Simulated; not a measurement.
# BS (doublet): B2PLYP, RPA-PBE over a scan of the distance B1–S2, 6-31G

Aim: run BS (doublet) with these functionals over a scan of the distance B1–S2, and hold them against the top wave-function level at the same points.

Program: an electronic-structure code, Gaussian basis. Level of theory: 6-31G, all electrons in the functionals, frozen cores in the correlation of double hybrids and RPA. These are calculated values, not measurements.

The runs, in order: B2PLYP, RPA-PBE, at 1.261 Å; 1.413 Å; 1.608 Å; 1.780 Å; 1.980 Å; 2.196 Å; 2.568 Å; 2.909 Å; 3.515 Å; 4.270 Å; 5.451 Å.

25 further runs of the same task are left out: 2 for a known fault of the program, 14 that didn't finish, 9 set aside as unsound or not needed.

## (1) What is computed

The geometry derives from a PBE0/def2-TZVP stationary point (not a proven minimum). One bond is set to the value named and the two fragments are kept rigid.

2 atoms, charge 0, spin multiplicity 2.

Atoms are counted from 1 here; the program's logs count them from 0.

Bond lengths: B1–S2 1.608 Å.

No dispersion term is added.

The geometry shown and the zero of energy belong to the point 1.608 Å. The yardstick, FCI, and other wave-function levels (R restricted, U unrestricted, valence and pair active spaces) come from earlier runs.

## (2) B2PLYP, 1.261 Å

in.yaml

```yaml
crystal:
  periodic: [false, false, false]
  atoms:
    - {symbol: B, position_ang: [0.000000, 0.000000, 0.000000]}
    - {symbol: S, position_ang: [0.000000, 0.000000, 1.261000]}
basis:
  gaussian: {orbitals: 6-31G}
magnetization: {spin_polarized: true, initial_magnetization: 1}
hamiltonian: {xc: {name: B2PLYP}}
correlation: {electrons: outside_noble_gas}
```

On the command line:

```sh
dft run in.yaml --threads 1 --pin off --events-out ev --progress --plain --max-ram 2393MiB
```

What it wrote:

```text
Functional definition: B2PLYP
  name "B2PLYP"
  cite "Grimme, J. Chem. Phys. 124, 034108 (2006) doi:10.1063/1.2148954"
  cite "Becke, Phys. Rev. A 38, 3098 (1988) doi:10.1103/PhysRevA.38.3098"
  cite "Lee, Yang & Parr, Phys. Rev. B 37, 785 (1988) doi:10.1103/PhysRevB.37.785"
  parameter a = 0.53
  parameter c = 0.27
  exchange = (1 - a)*b88_x + a*exact_x
  correlation = (1 - c)*lyp_c + c*(mp2_os + mp2_ss)
266 factors; integrals over basis functions are off by at most 6.9e-5 eV
mean field evaluation 1: about -11495.2488 eV, gradient 6.5e0 eV
mean field evaluation 2: about -11495.4348 eV, gradient 6.4e0 eV
mean field evaluation 4: about -11495.9439 eV, gradient 1.7e0 eV
mean field evaluation 8: about -11495.9870 eV, gradient 6.5e-2 eV
mean field evaluation 16: about -11495.9871 eV, gradient 5.7e-6 eV
mean field -11495.98713389 eV, -422.4697349107 hartree, gradient 5.7e-6 eV, S^2 0.763466; 0 other end points of the search recorded, 0 dependent functions left out
6 core orbitals not correlated: weight in the atoms' cores, before any rotation towards them, 1.000 or more for the frozen orbitals, at most 0.000 for the correlated occupied ones
reference -11495.98724398 eV, -422.4697389562 hartree; 5, 4 occupied and 11, 12 virtual orbitals, 266 factors
second order -3.03475524 eV of doubles, -0.00000000 eV of singles
Total energy: -11496.80662790 eV, -422.4998507597 hartree
```

Run time: 0.48 s. Hardware: 1 thread of Arm Neoverse V2, shared host.

From the report: ⟨S²⟩ of the determinant 0.763 (pure doublet: 0.75).

## (3) B2PLYP, 1.413 Å

Changes to in.yaml since step 2:

```diff
@@ -4,3 +4,3 @@
     - {symbol: B, position_ang: [0.000000, 0.000000, 0.000000]}
-    - {symbol: S, position_ang: [0.000000, 0.000000, 1.261000]}
+    - {symbol: S, position_ang: [0.000000, 0.000000, 1.413000]}
 basis:
```

Same command.

What it wrote, cut to the lines that bear on the results:

```text
Functional definition: B2PLYP
  name "B2PLYP"
  cite "Grimme, J. Chem. Phys. 124, 034108 (2006) doi:10.1063/1.2148954"
  cite "Becke, Phys. Rev. A 38, 3098 (1988) doi:10.1103/PhysRevA.38.3098"
  cite "Lee, Yang & Parr, Phys. Rev. B 37, 785 (1988) doi:10.1103/PhysRevB.37.785"
[...]
266 factors; integrals over basis functions are off by at most 1.1e-4 eV
[...]
mean field -11500.31781549 eV, -422.6288845239 hartree, gradient 6.0e-7 eV, S^2 0.770100; 0 other end points of the search recorded, 0 dependent functions left out
6 core orbitals not correlated: weight in the atoms' cores, before any rotation towards them, 1.000 or more for the frozen orbitals, at most 0.000 for the correlated occupied ones
reference -11500.31792978 eV, -422.6288887239 hartree; 5, 4 occupied and 11, 12 virtual orbitals, 266 factors
second order -3.29726208 eV of doubles, -0.00000000 eV of singles
Total energy: -11501.20819054 eV, -422.6616052034 hartree
```

Wall time 0.48 s (1 thread of Arm Neoverse V2, shared host).

From the report: ⟨S²⟩ of the determinant 0.770 (pure doublet: 0.75).

## (4) B2PLYP, 1.608 Å

Changes to in.yaml since step 3:

```diff
@@ -4,3 +4,3 @@
     - {symbol: B, position_ang: [0.000000, 0.000000, 0.000000]}
-    - {symbol: S, position_ang: [0.000000, 0.000000, 1.413000]}
+    - {symbol: S, position_ang: [0.000000, 0.000000, 1.607700]}
 basis:
```

Launched as before.

What it wrote, cut to the lines that bear on the results:

```text
Functional definition: B2PLYP
  name "B2PLYP"
  cite "Grimme, J. Chem. Phys. 124, 034108 (2006) doi:10.1063/1.2148954"
  cite "Becke, Phys. Rev. A 38, 3098 (1988) doi:10.1103/PhysRevA.38.3098"
  cite "Lee, Yang & Parr, Phys. Rev. B 37, 785 (1988) doi:10.1103/PhysRevB.37.785"
[...]
266 factors; integrals over basis functions are off by at most 1.6e-4 eV
[...]
mean field -11501.94016363 eV, -422.6885047182 hartree, gradient 5.8e-6 eV, S^2 0.780776; 0 other end points of the search recorded, 0 dependent functions left out
6 core orbitals not correlated: weight in the atoms' cores, before any rotation towards them, 1.000 or more for the frozen orbitals, at most 0.000 for the correlated occupied ones
reference -11501.94028098 eV, -422.6885090310 hartree; 5, 4 occupied and 11, 12 virtual orbitals, 266 factors
second order -3.70248607 eV of doubles, -0.00000000 eV of singles
Total energy: -11502.93995222 eV, -422.7252462714 hartree
```

Wall time 0.54 s (1 thread of Arm Neoverse V2, shared host).

From the report: ⟨S²⟩ of the determinant 0.781 (pure doublet: 0.75).

## (5) B2PLYP, 1.780 Å

Changes to in.yaml since step 4:

```diff
@@ -4,3 +4,3 @@
     - {symbol: B, position_ang: [0.000000, 0.000000, 0.000000]}
-    - {symbol: S, position_ang: [0.000000, 0.000000, 1.607700]}
+    - {symbol: S, position_ang: [0.000000, 0.000000, 1.780000]}
 basis:
```

Same command.

What it wrote, cut to the lines that bear on the results:

```text
Functional definition: B2PLYP
  name "B2PLYP"
  cite "Grimme, J. Chem. Phys. 124, 034108 (2006) doi:10.1063/1.2148954"
  cite "Becke, Phys. Rev. A 38, 3098 (1988) doi:10.1103/PhysRevA.38.3098"
  cite "Lee, Yang & Parr, Phys. Rev. B 37, 785 (1988) doi:10.1103/PhysRevB.37.785"
[...]
266 factors; integrals over basis functions are off by at most 1.6e-4 eV
[...]
mean field -11501.69060473 eV, -422.6793335978 hartree, gradient 2.8e-6 eV, S^2 0.787012; 0 other end points of the search recorded, 0 dependent functions left out
6 core orbitals not correlated: weight in the atoms' cores, before any rotation towards them, 1.000 or more for the frozen orbitals, at most 0.000 for the correlated occupied ones
reference -11501.69072348 eV, -422.6793379620 hartree; 5, 4 occupied and 11, 12 virtual orbitals, 266 factors
second order -4.08632850 eV of doubles, -0.00000000 eV of singles
Total energy: -11502.79403218 eV, -422.7198838087 hartree
```

Wall time 0.51 s (1 thread of Arm Neoverse V2, shared host).

From the report: ⟨S²⟩ of the determinant 0.787 (pure doublet: 0.75).

From 1.608 Å: +3.4 kcal/mol.

## (6) B2PLYP, 1.980 Å

Changes to in.yaml since step 5:

```diff
@@ -4,3 +4,3 @@
     - {symbol: B, position_ang: [0.000000, 0.000000, 0.000000]}
-    - {symbol: S, position_ang: [0.000000, 0.000000, 1.780000]}
+    - {symbol: S, position_ang: [0.000000, 0.000000, 1.980000]}
 basis:
```

Launched as before.

What it wrote, cut to the lines that bear on the results:

```text
Functional definition: B2PLYP
  name "B2PLYP"
  cite "Grimme, J. Chem. Phys. 124, 034108 (2006) doi:10.1063/1.2148954"
  cite "Becke, Phys. Rev. A 38, 3098 (1988) doi:10.1103/PhysRevA.38.3098"
  cite "Lee, Yang & Parr, Phys. Rev. B 37, 785 (1988) doi:10.1103/PhysRevB.37.785"
[...]
266 factors; integrals over basis functions are off by at most 1.6e-4 eV
[...]
mean field -11500.72639328 eV, -422.6438994807 hartree, gradient 7.7e-6 eV, S^2 0.776639; 7 other end points of the search recorded, 0 dependent functions left out
6 core orbitals not correlated: weight in the atoms' cores, before any rotation towards them, 1.000 or more for the frozen orbitals, at most 0.000 for the correlated occupied ones
reference -11500.72651218 eV, -422.6439038503 hartree; 5, 4 occupied and 11, 12 virtual orbitals, 266 factors
second order -4.31269524 eV of doubles, -0.00000000 eV of singles
Total energy: -11501.89093990 eV, -422.6866957796 hartree
```

It took 1.5 s on 1 thread of Arm Neoverse V2, shared host.

From the report: ⟨S²⟩ of the determinant 0.777 (pure doublet: 0.75).

From 1.608 Å: +24.2 kcal/mol.

## (7) B2PLYP, 2.196 Å

Changes to in.yaml since step 6:

```diff
@@ -4,3 +4,3 @@
     - {symbol: B, position_ang: [0.000000, 0.000000, 0.000000]}
-    - {symbol: S, position_ang: [0.000000, 0.000000, 1.980000]}
+    - {symbol: S, position_ang: [0.000000, 0.000000, 2.196000]}
 basis:
```

Launched as before.

What it wrote, cut to the lines that bear on the results:

```text
Functional definition: B2PLYP
  name "B2PLYP"
  cite "Grimme, J. Chem. Phys. 124, 034108 (2006) doi:10.1063/1.2148954"
  cite "Becke, Phys. Rev. A 38, 3098 (1988) doi:10.1103/PhysRevA.38.3098"
  cite "Lee, Yang & Parr, Phys. Rev. B 37, 785 (1988) doi:10.1103/PhysRevB.37.785"
[...]
266 factors; integrals over basis functions are off by at most 2.0e-4 eV
[...]
mean field -11499.91061652 eV, -422.6139202376 hartree, gradient 5.3e-6 eV, S^2 0.840996; 11 other end points of the search recorded, 0 dependent functions left out
6 core orbitals not correlated: weight in the atoms' cores, before any rotation towards them, 1.000 or more for the frozen orbitals, at most 0.000 for the correlated occupied ones
reference -11499.91073684 eV, -422.6139246593 hartree; 5, 4 occupied and 11, 12 virtual orbitals, 266 factors
second order -2.90441700 eV of doubles, -0.00000000 eV of singles
Total energy: -11500.69492943 eV, -422.6427432055 hartree
```

Run time: 2.9 s. Hardware: 1 thread of Arm Neoverse V2, shared host.

From the report: ⟨S²⟩ of the determinant 0.841 (pure doublet: 0.75).

From 1.608 Å: +51.8 kcal/mol.

## (8) B2PLYP, 2.568 Å

Changes to in.yaml since step 7:

```diff
@@ -4,3 +4,3 @@
     - {symbol: B, position_ang: [0.000000, 0.000000, 0.000000]}
-    - {symbol: S, position_ang: [0.000000, 0.000000, 2.196000]}
+    - {symbol: S, position_ang: [0.000000, 0.000000, 2.568000]}
 basis:
```

Launched as before.

What it wrote, cut to the lines that bear on the results:

```text
Functional definition: B2PLYP
  name "B2PLYP"
  cite "Grimme, J. Chem. Phys. 124, 034108 (2006) doi:10.1063/1.2148954"
  cite "Becke, Phys. Rev. A 38, 3098 (1988) doi:10.1103/PhysRevA.38.3098"
  cite "Lee, Yang & Parr, Phys. Rev. B 37, 785 (1988) doi:10.1103/PhysRevB.37.785"
[...]
266 factors; integrals over basis functions are off by at most 1.6e-4 eV
[...]
mean field -11499.08163630 eV, -422.5834557767 hartree, gradient 1.8e-6 eV, S^2 0.819117; 9 other end points of the search recorded, 0 dependent functions left out
6 core orbitals not correlated: weight in the atoms' cores, before any rotation towards them, 1.000 or more for the frozen orbitals, at most 0.000 for the correlated occupied ones
reference -11499.08175622 eV, -422.5834601836 hartree; 5, 4 occupied and 11, 12 virtual orbitals, 266 factors
second order -2.99128225 eV of doubles, -0.00000000 eV of singles
Total energy: -11499.88940243 eV, -422.6131406343 hartree
```

Run time: 2.3 s. Hardware: 1 thread of Arm Neoverse V2, shared host.

From the report: ⟨S²⟩ of the determinant 0.819 (pure doublet: 0.75).

From 1.608 Å: +70.3 kcal/mol.

## (9) B2PLYP, 2.909 Å

Changes to in.yaml since step 8:

```diff
@@ -4,3 +4,3 @@
     - {symbol: B, position_ang: [0.000000, 0.000000, 0.000000]}
-    - {symbol: S, position_ang: [0.000000, 0.000000, 2.568000]}
+    - {symbol: S, position_ang: [0.000000, 0.000000, 2.909000]}
 basis:
```

The command is unchanged.

What it wrote, cut to the lines that bear on the results:

```text
Functional definition: B2PLYP
  name "B2PLYP"
  cite "Grimme, J. Chem. Phys. 124, 034108 (2006) doi:10.1063/1.2148954"
  cite "Becke, Phys. Rev. A 38, 3098 (1988) doi:10.1103/PhysRevA.38.3098"
  cite "Lee, Yang & Parr, Phys. Rev. B 37, 785 (1988) doi:10.1103/PhysRevB.37.785"
[...]
266 factors; integrals over basis functions are off by at most 2.2e-4 eV
[...]
mean field -11498.45120473 eV, -422.5602878437 hartree, gradient 2.4e-6 eV, S^2 1.178988; 9 other end points of the search recorded, 0 dependent functions left out
6 core orbitals not correlated: weight in the atoms' cores, before any rotation towards them, 1.000 or more for the frozen orbitals, at most 0.000 for the correlated occupied ones
reference -11498.45132685 eV, -422.5602923317 hartree; 5, 4 occupied and 11, 12 virtual orbitals, 266 factors
second order -2.24796368 eV of doubles, -0.00000000 eV of singles
Total energy: -11499.05827705 eV, -422.5825973399 hartree
```

Run time: 2.3 s. Hardware: 1 thread of Arm Neoverse V2, shared host.

From the report: ⟨S²⟩ of the determinant 1.179 (pure doublet: 0.75).

From 1.608 Å: +89.5 kcal/mol.

## (10) B2PLYP, 3.515 Å

Changes to in.yaml since step 9:

```diff
@@ -4,3 +4,3 @@
     - {symbol: B, position_ang: [0.000000, 0.000000, 0.000000]}
-    - {symbol: S, position_ang: [0.000000, 0.000000, 2.909000]}
+    - {symbol: S, position_ang: [0.000000, 0.000000, 3.515000]}
 basis:
```

The command is unchanged.

What it wrote, cut to the lines that bear on the results:

```text
Functional definition: B2PLYP
  name "B2PLYP"
  cite "Grimme, J. Chem. Phys. 124, 034108 (2006) doi:10.1063/1.2148954"
  cite "Becke, Phys. Rev. A 38, 3098 (1988) doi:10.1103/PhysRevA.38.3098"
  cite "Lee, Yang & Parr, Phys. Rev. B 37, 785 (1988) doi:10.1103/PhysRevB.37.785"
[...]
266 factors; integrals over basis functions are off by at most 2.5e-4 eV
[...]
mean field -11497.92647007 eV, -422.5410042005 hartree, gradient 2.3e-6 eV, S^2 1.562039; 18 other end points of the search recorded, 0 dependent functions left out
6 core orbitals not correlated: weight in the atoms' cores, before any rotation towards them, 1.000 or more for the frozen orbitals, at most 0.000 for the correlated occupied ones
reference -11497.92659666 eV, -422.5410088528 hartree; 5, 4 occupied and 11, 12 virtual orbitals, 266 factors
second order -1.68006350 eV of doubles, -0.00000000 eV of singles
Total energy: -11498.38021381 eV, -422.5576789754 hartree
```

Wall time 4.8 s (1 thread of Arm Neoverse V2, shared host).

From the report: ⟨S²⟩ of the determinant 1.562 (pure doublet: 0.75). The determinant is far from a pure spin state, so its energy mixes those of several spin states (harmless only where they are near-degenerate, as at dissociation).

From 1.608 Å: +105.2 kcal/mol.

## (11) B2PLYP, 4.270 Å

Changes to in.yaml since step 10:

```diff
@@ -4,3 +4,3 @@
     - {symbol: B, position_ang: [0.000000, 0.000000, 0.000000]}
-    - {symbol: S, position_ang: [0.000000, 0.000000, 3.515000]}
+    - {symbol: S, position_ang: [0.000000, 0.000000, 4.270000]}
 basis:
```

Same command.

What it wrote, cut to the lines that bear on the results:

```text
Functional definition: B2PLYP
  name "B2PLYP"
  cite "Grimme, J. Chem. Phys. 124, 034108 (2006) doi:10.1063/1.2148954"
  cite "Becke, Phys. Rev. A 38, 3098 (1988) doi:10.1103/PhysRevA.38.3098"
  cite "Lee, Yang & Parr, Phys. Rev. B 37, 785 (1988) doi:10.1103/PhysRevB.37.785"
[...]
266 factors; integrals over basis functions are off by at most 4.1e-4 eV
[...]
mean field -11497.70839387 eV, -422.5329900482 hartree, gradient 6.5e-6 eV, S^2 1.713157; 13 other end points of the search recorded, 0 dependent functions left out
6 core orbitals not correlated: weight in the atoms' cores, before any rotation towards them, 1.000 or more for the frozen orbitals, at most 0.000 for the correlated occupied ones
reference -11497.70852917 eV, -422.5329950203 hartree; 5, 4 occupied and 11, 12 virtual orbitals, 266 factors
second order -1.48831608 eV of doubles, -0.00000000 eV of singles
Total energy: -11498.11037451 eV, -422.5477625642 hartree
```

Run time: 3.7 s. Hardware: 1 thread of Arm Neoverse V2, shared host.

From the report: ⟨S²⟩ of the determinant 1.713 (pure doublet: 0.75). The determinant is far from a pure spin state, so its energy mixes those of several spin states (harmless only where they are near-degenerate, as at dissociation).

From 1.608 Å: +111.4 kcal/mol.

## (12) B2PLYP, 5.451 Å

Changes to in.yaml since step 11:

```diff
@@ -4,3 +4,3 @@
     - {symbol: B, position_ang: [0.000000, 0.000000, 0.000000]}
-    - {symbol: S, position_ang: [0.000000, 0.000000, 4.270000]}
+    - {symbol: S, position_ang: [0.000000, 0.000000, 5.451000]}
 basis:
```

Launched as before.

What it wrote, cut to the lines that bear on the results:

```text
Functional definition: B2PLYP
  name "B2PLYP"
  cite "Grimme, J. Chem. Phys. 124, 034108 (2006) doi:10.1063/1.2148954"
  cite "Becke, Phys. Rev. A 38, 3098 (1988) doi:10.1103/PhysRevA.38.3098"
  cite "Lee, Yang & Parr, Phys. Rev. B 37, 785 (1988) doi:10.1103/PhysRevB.37.785"
[...]
266 factors; integrals over basis functions are off by at most 2.1e-4 eV
[...]
mean field -11497.64567852 eV, -422.5306853016 hartree, gradient 4.1e-10 eV, S^2 1.750051; 11 other end points of the search recorded, 0 dependent functions left out
6 core orbitals not correlated: weight in the atoms' cores, before any rotation towards them, 1.000 or more for the frozen orbitals, at most 0.000 for the correlated occupied ones
reference -11497.64583221 eV, -422.5306909494 hartree; 5, 4 occupied and 11, 12 virtual orbitals, 266 factors
second order -1.43379670 eV of doubles, -0.00000000 eV of singles
Total energy: -11498.03295732 eV, -422.5449175348 hartree
```

It took 4.5 s on 1 thread of Arm Neoverse V2, shared host.

From the report: ⟨S²⟩ of the determinant 1.750 (pure doublet: 0.75). The determinant is far from a pure spin state, so its energy mixes those of several spin states (harmless only where they are near-degenerate, as at dissociation).

From 1.608 Å: +113.2 kcal/mol.

## (13) RPA-PBE, 1.261 Å

in.yaml

```yaml
crystal:
  periodic: [false, false, false]
  atoms:
    - {symbol: B, position_ang: [0.000000, 0.000000, 0.000000]}
    - {symbol: S, position_ang: [0.000000, 0.000000, 1.261000]}
basis:
  gaussian: {orbitals: 6-31G}
magnetization: {spin_polarized: true, initial_magnetization: 1}
hamiltonian: {xc: {name: PBE}}
correlation: {method: rpa, electrons: outside_noble_gas}
```

The command is unchanged.

What it wrote:

```text
Functional definition: PBE
  name "PBE"
  cite "Perdew, Burke & Ernzerhof, Phys. Rev. Lett. 77, 3865 (1996) doi:10.1103/PhysRevLett.77.3865"
  parent pbe
  parameter kappa = 0.804
  parameter beta = 0.06672455060314922
  exchange = pbe_x(kappa = kappa, mu = beta*pi^2/3)
  correlation = pbe_c(beta = beta)
266 factors; integrals over basis functions are off by at most 6.9e-5 eV
mean field evaluation 1: about -11495.3557 eV, gradient 1.2e1 eV
mean field evaluation 2: about -11495.3530 eV, gradient 1.2e1 eV
mean field evaluation 4: about -11496.2667 eV, gradient 5.5e0 eV
mean field evaluation 8: about -11496.4498 eV, gradient 1.2e-2 eV
mean field -11496.44977109 eV, -422.4867365142 hartree, gradient 2.3e-6 eV, S^2 0.758506; 0 other end points of the search recorded, 0 dependent functions left out
6 core orbitals not correlated: weight in the atoms' cores, before any rotation towards them, 1.000 or more for the frozen orbitals, at most 0.000 for the correlated occupied ones
reference -11479.84716347 eV, -421.8766019375 hartree; 5, 4 occupied and 11, 12 virtual orbitals, 266 factors
Total energy: -11483.89881564 eV, -422.0254974086 hartree
```

Wall time 0.45 s (1 thread of Arm Neoverse V2, shared host).

From the report: ⟨S²⟩ of the determinant 0.759 (pure doublet: 0.75).

## (14) RPA-PBE, 1.413 Å

Changes to in.yaml since step 13:

```diff
@@ -4,3 +4,3 @@
     - {symbol: B, position_ang: [0.000000, 0.000000, 0.000000]}
-    - {symbol: S, position_ang: [0.000000, 0.000000, 1.261000]}
+    - {symbol: S, position_ang: [0.000000, 0.000000, 1.413000]}
 basis:
```

Same command.

What it wrote:

```text
Functional definition: PBE
  name "PBE"
  cite "Perdew, Burke & Ernzerhof, Phys. Rev. Lett. 77, 3865 (1996) doi:10.1103/PhysRevLett.77.3865"
  parent pbe
  parameter kappa = 0.804
  parameter beta = 0.06672455060314922
  exchange = pbe_x(kappa = kappa, mu = beta*pi^2/3)
  correlation = pbe_c(beta = beta)
266 factors; integrals over basis functions are off by at most 1.1e-4 eV
mean field evaluation 1: about -11500.2668 eV, gradient 8.1e0 eV
mean field evaluation 2: about -11500.2646 eV, gradient 8.1e0 eV
mean field evaluation 4: about -11500.7967 eV, gradient 2.7e0 eV
mean field evaluation 8: about -11500.8452 eV, gradient 1.6e-2 eV
mean field -11500.84524598 eV, -422.6482672367 hartree, gradient 2.5e-6 eV, S^2 0.762065; 0 other end points of the search recorded, 0 dependent functions left out
6 core orbitals not correlated: weight in the atoms' cores, before any rotation towards them, 1.000 or more for the frozen orbitals, at most 0.000 for the correlated occupied ones
reference -11484.16877322 eV, -422.0354181666 hartree; 5, 4 occupied and 11, 12 virtual orbitals, 266 factors
Total energy: -11488.48320673 eV, -422.1939706736 hartree
```

It took 0.42 s on 1 thread of Arm Neoverse V2, shared host.

From the report: ⟨S²⟩ of the determinant 0.762 (pure doublet: 0.75).

## (15) RPA-PBE, 1.608 Å

Changes to in.yaml since step 14:

```diff
@@ -4,3 +4,3 @@
     - {symbol: B, position_ang: [0.000000, 0.000000, 0.000000]}
-    - {symbol: S, position_ang: [0.000000, 0.000000, 1.413000]}
+    - {symbol: S, position_ang: [0.000000, 0.000000, 1.607700]}
 basis:
```

Launched as before.

What it wrote, cut to the lines that bear on the results:

```text
Functional definition: PBE
  name "PBE"
  cite "Perdew, Burke & Ernzerhof, Phys. Rev. Lett. 77, 3865 (1996) doi:10.1103/PhysRevLett.77.3865"
  parent pbe
[...]
266 factors; integrals over basis functions are off by at most 1.6e-4 eV
[...]
mean field -11502.58824516 eV, -422.7123212751 hartree, gradient 1.9e-6 eV, S^2 0.767559; 0 other end points of the search recorded, 0 dependent functions left out
6 core orbitals not correlated: weight in the atoms' cores, before any rotation towards them, 1.000 or more for the frozen orbitals, at most 0.000 for the correlated occupied ones
reference -11485.70678209 eV, -422.0919389501 hartree; 5, 4 occupied and 11, 12 virtual orbitals, 266 factors
Total energy: -11490.41269737 eV, -422.2648781469 hartree
```

It took 0.45 s on 1 thread of Arm Neoverse V2, shared host.

From the report: ⟨S²⟩ of the determinant 0.768 (pure doublet: 0.75).

(Part 1 of 2 ends here.)
